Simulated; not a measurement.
# SiH (doublet): the correlation ladder at distance Si1–H2 = 4.158 Å, cc-pVTZ

How much of the correlation energy of SiH (doublet) does each wave-function method recover here?

Computed with an electronic-structure code, Gaussian basis. Level: cc-pVTZ, core rule «outside noble gas», up to 5 orbitals frozen.

Plan: UHF; CCSD(T) on ROHF; CCSD(T) on UHF; BCCD(T) on ROHF; CISD; CCSDT(Q) on ROHF; CCSDT(Q) on UHF; CASSCF and MRCISD+Q, 3 electrons in 3 orbitals; CASSCF and NEVPT2, 3 electrons in 3 orbitals; CASSCF and MRCISD+Q, 5 electrons in 5 orbitals; CASSCF and NEVPT2, 5 electrons in 5 orbitals; Full CI.

22 further runs of the same task are left out: 1 for a known fault of the program, 19 that didn't finish, 2 set aside as unsound or not needed.

### 1 What is computed

The geometry derives from a PBE0/def2-TZVP stationary point (not a proven minimum). One bond is set to the value named and the two fragments are kept rigid.

2 atoms, charge 0, spin multiplicity 2.

Atoms are counted from 1 here; the program's logs count them from 0.

No contacts short enough for the rule that draws bonds.

In the tables R marks a restricted open-shell determinant and U an unrestricted one; 'pair' is the active space of 3 electrons in 3 orbitals; 'valence' is the active space of 5 electrons in 5 orbitals; energies count from the table's Hartree-Fock row.

### 2 UHF

File in.yaml:

```yaml
crystal:
  periodic: [false, false, false]
  atoms:
    - {symbol: Si, position_ang: [0.000000, 0.000000, 0.000000]}
    - {symbol: H, position_ang: [0.000000, 0.000000, 4.158000]}
basis:
  gaussian: {orbitals: cc-pVTZ}
magnetization: {spin_polarized: true, initial_magnetization: 1}
hamiltonian: {xc: hf}
output: {orbitals: {seedname: orbitals}}
```

Launch:

```bash
$ dft run in.yaml --threads 1 --pin off --events-out ev --progress --plain --max-ram 2393MiB
```

The program printed:

```text
Functional definition: HF
  name "HF"
  cite "Fock, Z. Phys. 61, 126 (1930) doi:10.1007/BF01340294"
  parent pbe
  exchange = exact_x
  correlation = 0
415 factors; their error is unknown
mean field evaluation 1: about -7867.6614 eV, gradient 9.7e0 eV
mean field evaluation 2: about -7863.9664 eV, gradient 1.5e1 eV
mean field evaluation 4: about -7870.2732 eV, gradient 1.6e0 eV
mean field evaluation 8: about -7870.2121 eV, gradient 5.0e-2 eV
mean field evaluation 16: about -7873.5861 eV, gradient 2.0e-2 eV
mean field evaluation 32: about -7873.7858 eV, gradient 4.9e-3 eV
mean field evaluation 64: about -7873.7754 eV, gradient 7.5e-1 eV
mean field evaluation 96: about -7873.5054 eV, gradient 2.8e-1 eV
mean field evaluation 128: about -7873.2813 eV, gradient 5.1e-1 eV
mean field evaluation 160: about -7873.7849 eV, gradient 8.5e-2 eV
mean field evaluation 192: about -7870.4090 eV, gradient 6.4e-1 eV
mean field -7873.78808105 eV, -289.3563749333 hartree, gradient 9.9e-6 eV, S^2 1.759339; 5 other end points of the search recorded, 0 dependent functions left out
reference -7873.78808105 eV, -289.3563749333 hartree; 8, 7 occupied and 40, 41 virtual orbitals, 415 factors
Total energy: -7873.78808105 eV, -289.3563749333 hartree
```

Run time: 0.66 s. Hardware: 1 thread of Arm Neoverse V2, shared host.

From the report: ⟨S²⟩ of the determinant 1.759 (pure doublet: 0.75). The determinant is far from a pure spin state, so its energy mixes those of several spin states (harmless only where they are near-degenerate, as at dissociation).

### 3 CCSD(T) on ROHF

File in.yaml:

```yaml
crystal:
  periodic: [false, false, false]
  atoms:
    - {symbol: Si, position_ang: [0.000000, 0.000000, 0.000000]}
    - {symbol: H, position_ang: [0.000000, 0.000000, 4.158000]}
basis:
  gaussian: {orbitals: cc-pVTZ}
magnetization: {spin_polarized: false, initial_magnetization: 1}
correlation: {method: ccsd_t, electrons: outside_noble_gas}
```

The command is unchanged.

The program printed (excerpt; [...] marks lines left out):

```text
Functional definition: HF
  name "HF"
  cite "Fock, Z. Phys. 61, 126 (1930) doi:10.1007/BF01340294"
  parent pbe
[...]
272 factors; integrals over basis functions are off by at most 4.2e-4 eV
[...]
mean field -7872.10229193 eV, -289.2944233257 hartree, gradient 6.4e-6 eV, S^2 0.750000; 12 other end points of the search recorded, 0 dependent functions left out
[...]
determinant -7872.10229193 eV, -289.2944233257 hartree, with singles and doubles -7874.81719513 eV, -289.3941941783 hartree
determinant -7872.09622598 eV, -289.2942004063 hartree, with singles and doubles -7874.81846014 eV, -289.3942406665 hartree
determinant -7870.28631908 eV, -289.2276875544 hartree, with singles and doubles -7874.74217509 eV, -289.3914372427 hartree
determinant -7868.94063666 eV, -289.1782346376 hartree, with singles and doubles -7873.72793767 eV, -289.3541647048 hartree
[...]
determinant -7872.09622598 eV, -289.2942004063 hartree, with singles and doubles -7874.84893472 eV, -289.3953605866 hartree
determinant -7870.28631908 eV, -289.2276875544 hartree, with singles and doubles -7875.78771421 eV, -289.4298600965 hartree
unrestricted determinant -7873.78836782 eV, -289.3563854720 hartree, S^2 1.7593
5 core orbitals not correlated: weight in the atoms' cores, before any rotation towards them, 1.000 or more for the frozen orbitals, at most 0.000 for the correlated occupied ones
reference -7870.28631908 eV, -289.2276875544 hartree; 3, 2 occupied and 40, 41 virtual orbitals, 272 factors
second order -3.14642174 eV of doubles, -0.07821149 eV of singles
cycle   1  -5.50140294 eV  change   -7.8e-6 eV  update   1.9e-6
[...]
cycle   6  -5.50139246 eV  change    7.0e-8 eV  update   3.6e-7
perturbative correction -0.19588247 eV, -0.0071985479 hartree
WARN: these amplitudes may be one of several solutions (largest doubles amplitude 0.13, level shift 4.89 eV)
Total energy: -7875.98359401 eV, -289.4370585464 hartree
```

Wall time 3.8 s (1 thread of Arm Neoverse V2, shared host).

From the report: correlation -5.6973 eV; T1 0.460; largest double amplitude 0.13. The report flags that the cluster equations may have other roots.

### 4 CCSD(T) on UHF

in.yaml, as its differences from that of step 3:

```diff
@@ -7,3 +7,3 @@
   gaussian: {orbitals: cc-pVTZ}
-magnetization: {spin_polarized: false, initial_magnetization: 1}
+magnetization: {spin_polarized: true, initial_magnetization: 1}
 correlation: {method: ccsd_t, electrons: outside_noble_gas}
```

Launched as before.

The program printed (excerpt; [...] marks lines left out):

```text
Functional definition: HF
  name "HF"
  cite "Fock, Z. Phys. 61, 126 (1930) doi:10.1007/BF01340294"
  parent pbe
[...]
272 factors; integrals over basis functions are off by at most 4.2e-4 eV
[...]
mean field -7873.78836782 eV, -289.3563854720 hartree, gradient 1.5e-6 eV, S^2 1.759339; 19 other end points of the search recorded, 0 dependent functions left out
determinant -7873.78836782 eV, -289.3563854720 hartree, with singles and doubles -7875.84917710 eV, -289.4321188163 hartree
determinant -7873.78383892 eV, -289.3562190379 hartree, with singles and doubles -7875.84303267 eV, -289.4318930126 hartree
determinant -7873.50620263 eV, -289.3460160925 hartree, with singles and doubles -7875.51987846 eV, -289.4200173143 hartree
determinant -7873.50041117 eV, -289.3458032603 hartree, with singles and doubles -7875.51217495 eV, -289.4197342157 hartree
[...]
determinant -7873.50620263 eV, -289.3460160925 hartree, with singles and doubles -7875.50357193 eV, -289.4194180603 hartree
determinant -7873.50041117 eV, -289.3458032603 hartree, with singles and doubles -7875.49492060 eV, -289.4191001300 hartree
determinant -7873.48651023 eV, -289.3452924102 hartree, with singles and doubles -7875.48341431 eV, -289.4186772814 hartree
determinant -7870.41249792 eV, -289.2323245414 hartree, with singles and doubles -7874.71236456 eV, -289.3903417259 hartree
5 core orbitals not correlated: weight in the atoms' cores, before any rotation towards them, 1.000 or more for the frozen orbitals, at most 0.000 for the correlated occupied ones
reference -7873.78836782 eV, -289.3563854720 hartree; 3, 2 occupied and 40, 41 virtual orbitals, 272 factors
second order -1.53069331 eV of doubles, -0.00000000 eV of singles
cycle   1  -2.02674962 eV  change    5.7e-7 eV  update   2.6e-6
perturbative correction -0.06702815 eV, -0.0024632389 hartree
Total energy: -7875.88214558 eV, -289.4333303856 hartree
```

Run time: 4.4 s. Hardware: 1 thread of Arm Neoverse V2, shared host.

From the report: ⟨S²⟩ of the determinant 1.759 (pure doublet: 0.75); correlation -2.0938 eV; T1 0.011; largest double amplitude 0.10. The determinant is far from a pure spin state, so its energy mixes those of several spin states (harmless only where they are near-degenerate, as at dissociation).

### 5 BCCD(T) on ROHF

File in.yaml:

```yaml
crystal:
  periodic: [false, false, false]
  atoms:
    - {symbol: Si, position_ang: [0.000000, 0.000000, 0.000000]}
    - {symbol: H, position_ang: [0.000000, 0.000000, 4.158000]}
basis:
  gaussian: {orbitals: cc-pVTZ}
magnetization: {spin_polarized: false, initial_magnetization: 1}
correlation: {method: bccd_t, electrons: outside_noble_gas}
```

Same command.

The program printed (excerpt; [...] marks lines left out):

```text
Functional definition: HF
  name "HF"
  cite "Fock, Z. Phys. 61, 126 (1930) doi:10.1007/BF01340294"
  parent pbe
[...]
272 factors; integrals over basis functions are off by at most 4.2e-4 eV
[...]
mean field -7872.10229193 eV, -289.2944233257 hartree, gradient 6.4e-6 eV, S^2 0.750000; 12 other end points of the search recorded, 0 dependent functions left out
[...]
determinant -7872.10229193 eV, -289.2944233257 hartree, with singles and doubles -7874.81719513 eV, -289.3941941783 hartree
determinant -7872.09622598 eV, -289.2942004063 hartree, with singles and doubles -7874.81846014 eV, -289.3942406665 hartree
determinant -7870.28631908 eV, -289.2276875544 hartree, with singles and doubles -7874.74217509 eV, -289.3914372427 hartree
determinant -7868.94063666 eV, -289.1782346376 hartree, with singles and doubles -7873.72793767 eV, -289.3541647048 hartree
[...]
determinant -7872.09622598 eV, -289.2942004063 hartree, with singles and doubles -7874.84893472 eV, -289.3953605866 hartree
determinant -7870.28631908 eV, -289.2276875544 hartree, with singles and doubles -7875.78771421 eV, -289.4298600965 hartree
unrestricted determinant -7873.78836782 eV, -289.3563854720 hartree, S^2 1.7593
5 core orbitals not correlated: weight in the atoms' cores, before any rotation towards them, 1.000 or more for the frozen orbitals, at most 0.000 for the correlated occupied ones
reference -7870.28631908 eV, -289.2276875544 hartree; 3, 2 occupied and 40, 41 virtual orbitals, 272 factors
second order -3.14642174 eV of doubles, -0.07821149 eV of singles
cycle   1  -5.93259288 eV  change   -4.3e-1 eV  update   1.4e-1
[...]
cycle  28  -5.52442259 eV  change    1.1e-6 eV  update   6.2e-7
perturbative correction -0.06926847 eV, -0.0025455695 hartree
WARN: these amplitudes may be one of several solutions (largest doubles amplitude 0.10, level shift 4.89 eV)
Total energy: -7875.88001014 eV, -289.4332519096 hartree
```

It took 4.5 s on 1 thread of Arm Neoverse V2, shared host.

From the report: correlation -5.5937 eV; largest double amplitude 0.10. The report flags that the cluster equations may have other roots.

### 6 CISD

in.yaml, as its differences from that of step 5:

```diff
@@ -8,2 +8,2 @@
 magnetization: {spin_polarized: false, initial_magnetization: 1}
-correlation: {method: bccd_t, electrons: outside_noble_gas}
+correlation: {active_space: {ras: {orbitals: [2, 1, 40], electrons: 5, max_holes: 2, max_particles: 2}, fixed_orbitals: true}}
```

Same command.

The program printed (excerpt; [...] marks lines left out):

```text
Functional definition: HF
  name "HF"
  cite "Fock, Z. Phys. 61, 126 (1930) doi:10.1007/BF01340294"
  parent pbe
[...]
272 factors; integrals over basis functions are off by at most 4.2e-4 eV
[...]
mean field -7872.10229193 eV, -289.2944233257 hartree, gradient 6.4e-6 eV, S^2 0.750000; 11 other end points of the search recorded, 0 dependent functions left out
reference -7872.10229193 eV, -289.2944233257 hartree; 8, 7 occupied and 40, 41 virtual orbitals, 272 factors
state -7874.77783712 eV, -289.3927477980 hartree
Total energy: -7874.77783712 eV, -289.3927477980 hartree
```

It took 1.4 s on 1 thread of Arm Neoverse V2, shared host.

From the report: 4,953 determinants.

### 7 CCSDT(Q) on ROHF

in.yaml, as its differences from that of step 6:

```diff
@@ -8,2 +8,2 @@
 magnetization: {spin_polarized: false, initial_magnetization: 1}
-correlation: {active_space: {ras: {orbitals: [2, 1, 40], electrons: 5, max_holes: 2, max_particles: 2}, fixed_orbitals: true}}
+correlation: {method: ccsdt_q, electrons: outside_noble_gas}
```

Same command.

The program printed:

```text
Functional definition: HF
  name "HF"
  cite "Fock, Z. Phys. 61, 126 (1930) doi:10.1007/BF01340294"
  parent pbe
  exchange = exact_x
  correlation = 0
436 factors; integrals over basis functions are off by at most 2.0e-7 eV
mean field evaluation 1: about -7867.7364 eV, gradient 1.3e1 eV
mean field evaluation 2: about -7867.7369 eV, gradient 1.3e1 eV
mean field evaluation 4: about -7871.1186 eV, gradient 8.0e0 eV
mean field evaluation 8: about -7872.0912 eV, gradient 1.1e0 eV
mean field evaluation 16: about -7872.1023 eV, gradient 3.1e-6 eV
mean field evaluation 32: about -7872.1023 eV, gradient 1.3e-4 eV
mean field evaluation 64: about -7872.0962 eV, gradient 7.9e-4 eV
mean field evaluation 96: about -7872.0983 eV, gradient 2.6e-2 eV
mean field evaluation 128: about -7872.0937 eV, gradient 3.7e-1 eV
mean field evaluation 160: about -7872.0962 eV, gradient 9.5e-7 eV
mean field evaluation 192: about -7868.6794 eV, gradient 1.6e0 eV
mean field evaluation 224: about -7872.1023 eV, gradient 1.2e-2 eV
mean field evaluation 256: about -7868.9201 eV, gradient 1.3e0 eV
mean field evaluation 288: about -7870.2863 eV, gradient 6.4e-3 eV
mean field evaluation 320: about -7868.9406 eV, gradient 3.6e-4 eV
mean field -7872.10229321 eV, -289.2944233730 hartree, gradient 3.1e-6 eV, S^2 0.750000; 12 other end points of the search recorded, 0 dependent functions left out
[... 9 lines left out ...]
determinant -7872.10229321 eV, -289.2944233730 hartree, with singles and doubles -7874.81720315 eV, -289.3941944730 hartree
determinant -7872.09623099 eV, -289.2942005906 hartree, with singles and doubles -7874.81847120 eV, -289.3942410730 hartree
determinant -7870.28631572 eV, -289.2276874311 hartree, with singles and doubles -7874.74219147 eV, -289.3914378446 hartree
determinant -7868.94063608 eV, -289.1782346163 hartree, with singles and doubles -7873.72794357 eV, -289.3541649217 hartree
determinant -7872.10229321 eV, -289.2944233730 hartree, with singles and doubles -7874.83708354 eV, -289.3949250639 hartree
determinant -7872.09623099 eV, -289.2942005906 hartree, with singles and doubles -7874.84286360 eV, -289.3951374771 hartree
determinant -7870.28631572 eV, -289.2276874311 hartree, with singles and doubles -7874.66833617 eV, -289.3887237125 hartree
determinant -7872.10229321 eV, -289.2944233730 hartree, with singles and doubles -7874.84919141 eV, -289.3953700200 hartree
determinant -7872.09623099 eV, -289.2942005906 hartree, with singles and doubles -7874.84894108 eV, -289.3953608204 hartree
determinant -7870.28631572 eV, -289.2276874311 hartree, with singles and doubles -7875.78772593 eV, -289.4298605274 hartree
unrestricted determinant -7873.78836856 eV, -289.3563854991 hartree, S^2 1.7593
5 core orbitals not correlated: weight in the atoms' cores, before any rotation towards them, 1.000 or more for the frozen orbitals, at most 0.000 for the correlated occupied ones
[... 1 line left out ...]
second order -3.14645423 eV of doubles, -0.07821159 eV of singles
[... 299 lines left out ...]
the amplitudes didn't converge, or were refused; trying again from first-order amplitudes
[... 299 lines left out ...]
Error: not converged in 300 cycles: update norm 3.453e-4, energy change -5.144e-4 eV, smallest ratio of the change in the update to the step in singles and doubles: 9.4e-6
```

Wall time 2.6 min (1 thread of Arm Neoverse V2, shared host).

The run did not converge; it gives no energy for the table.

### 8 CCSDT(Q) on UHF

in.yaml, as its differences from that of step 7:

```diff
@@ -7,3 +7,3 @@
   gaussian: {orbitals: cc-pVTZ}
-magnetization: {spin_polarized: false, initial_magnetization: 1}
+magnetization: {spin_polarized: true, initial_magnetization: 1}
 correlation: {method: ccsdt_q, electrons: outside_noble_gas}
```

Same command.

The program printed (excerpt; [...] marks lines left out):

```text
Functional definition: HF
  name "HF"
  cite "Fock, Z. Phys. 61, 126 (1930) doi:10.1007/BF01340294"
  parent pbe
[...]
436 factors; integrals over basis functions are off by at most 2.0e-7 eV
[...]
mean field -7873.78836856 eV, -289.3563854991 hartree, gradient 9.1e-6 eV, S^2 1.759339; 19 other end points of the search recorded, 0 dependent functions left out
determinant -7873.78836856 eV, -289.3563854991 hartree, with singles and doubles -7875.84918607 eV, -289.4321191459 hartree
determinant -7873.78384083 eV, -289.3562191081 hartree, with singles and doubles -7875.84304209 eV, -289.4318933586 hartree
determinant -7873.50620351 eV, -289.3460161250 hartree, with singles and doubles -7875.51988662 eV, -289.4200176143 hartree
determinant -7873.50041266 eV, -289.3458033151 hartree, with singles and doubles -7875.51218412 eV, -289.4197345527 hartree
[...]
determinant -7873.50041266 eV, -289.3458033151 hartree, with singles and doubles -7875.49492554 eV, -289.4191003113 hartree
determinant -7873.48651718 eV, -289.3452926656 hartree, with singles and doubles -7875.48342133 eV, -289.4186775394 hartree
determinant -7870.41249473 eV, -289.2323244242 hartree, with singles and doubles -7874.71238100 eV, -289.3903423298 hartree
5 core orbitals not correlated: weight in the atoms' cores, before any rotation towards them, 1.000 or more for the frozen orbitals, at most 0.000 for the correlated occupied ones
reference -7873.78836856 eV, -289.3563854991 hartree; 3, 2 occupied and 40, 41 virtual orbitals, 436 factors
second order -1.53070213 eV of doubles, -0.00000000 eV of singles
cycle   1  -1.87014428 eV  change   -3.4e-1 eV  update   5.9e-2
[...]
cycle  47  -2.11609498 eV  change    1.1e-8 eV  update   4.1e-7
perturbative correction -0.00264786 eV, -0.0000973069 hartree
Total energy: -7875.90711140 eV, -289.4342478623 hartree
```

It took 17 s on 1 thread of Arm Neoverse V2, shared host.

From the report: ⟨S²⟩ of the determinant 1.759 (pure doublet: 0.75); correlation -2.1187 eV; T1 0.012; largest double amplitude 0.11. The determinant is far from a pure spin state, so its energy mixes those of several spin states (harmless only where they are near-degenerate, as at dissociation).

### 9 CASSCF and MRCISD+Q, 3 electrons in 3 orbitals

File in.yaml:

```yaml
crystal:
  periodic: [false, false, false]
  atoms:
    - {symbol: Si, position_ang: [0.000000, 0.000000, 0.000000]}
    - {symbol: H, position_ang: [0.000000, 0.000000, 4.158000]}
basis:
  gaussian: {orbitals: cc-pVTZ}
magnetization: {spin_polarized: false, initial_magnetization: 1}
correlation: {method: fic_mrcisd_q, electrons: outside_noble_gas, active_space: {window: {electrons: 3, orbitals: 3}}}
```

The command is unchanged.

The program printed (excerpt; [...] marks lines left out):

```text
Functional definition: HF
  name "HF"
  cite "Fock, Z. Phys. 61, 126 (1930) doi:10.1007/BF01340294"
  parent pbe
[...]
272 factors; integrals over basis functions are off by at most 4.2e-4 eV
[...]
mean field -7872.10229193 eV, -289.2944233257 hartree, gradient 6.4e-6 eV, S^2 0.750000; 11 other end points of the search recorded, 0 dependent functions left out
reference -7872.10229193 eV, -289.2944233257 hartree; 8, 7 occupied and 40, 41 virtual orbitals, 272 factors
state -7873.68162116 eV, -289.3524626045 hartree
contracted CI cycle   1: correlation 0.00000000 eV, 0.0000000000 hartree, residual 8.97e0 eV
contracted CI cycle   2: correlation -2.03338096 eV, -0.0747253722 hartree, residual 1.59e0 eV
contracted CI cycle   3: correlation -2.10464483 eV, -0.0773442711 hartree, residual 4.61e-1 eV
contracted CI cycle   4: correlation -2.11120547 eV, -0.0775853700 hartree, residual 1.53e-1 eV
contracted CI cycle   5: correlation -2.11168051 eV, -0.0776028275 hartree, residual 5.57e-2 eV
contracted CI cycle   6: correlation -2.11173241 eV, -0.0776047348 hartree, residual 1.32e-2 eV
contracted CI cycle   7: correlation -2.11173564 eV, -0.0776048535 hartree, residual 4.27e-3 eV
contracted CI cycle   8: correlation -2.11173597 eV, -0.0776048654 hartree, residual 1.02e-3 eV
state -7873.68162116 eV, -289.3524626045 hartree; corrected -7875.94930648 eV, -289.4357985031 hartree
Total energy: -7875.94930648 eV, -289.4357985031 hartree
```

It took 1.2 s on 1 thread of Arm Neoverse V2, shared host.

From the report: 5 determinants; active occupations 1.12, 1.00, 0.88.

### 10 CASSCF and NEVPT2, 3 electrons in 3 orbitals

in.yaml, as its differences from that of step 9:

```diff
@@ -8,2 +8,2 @@
 magnetization: {spin_polarized: false, initial_magnetization: 1}
-correlation: {method: fic_mrcisd_q, electrons: outside_noble_gas, active_space: {window: {electrons: 3, orbitals: 3}}}
+correlation: {method: sc_nevpt2, electrons: outside_noble_gas, active_space: {window: {electrons: 3, orbitals: 3}}}
```

The command is unchanged.

The program printed (excerpt; [...] marks lines left out):

```text
Functional definition: HF
  name "HF"
  cite "Fock, Z. Phys. 61, 126 (1930) doi:10.1007/BF01340294"
  parent pbe
[...]
272 factors; integrals over basis functions are off by at most 4.2e-4 eV
[...]
mean field -7872.10229193 eV, -289.2944233257 hartree, gradient 6.4e-6 eV, S^2 0.750000; 11 other end points of the search recorded, 0 dependent functions left out
reference -7872.10229193 eV, -289.2944233257 hartree; 8, 7 occupied and 40, 41 virtual orbitals, 272 factors
state -7873.68162116 eV, -289.3524626045 hartree
state -7873.68162116 eV, -289.3524626045 hartree; corrected -7875.36444603 eV, -289.4143052779 hartree
Total energy: -7875.36444603 eV, -289.4143052779 hartree
```

Run time: 0.96 s. Hardware: 1 thread of Arm Neoverse V2, shared host.

From the report: 5 determinants; active occupations 1.12, 1.00, 0.88.

(Continued in part 2 of 2.)
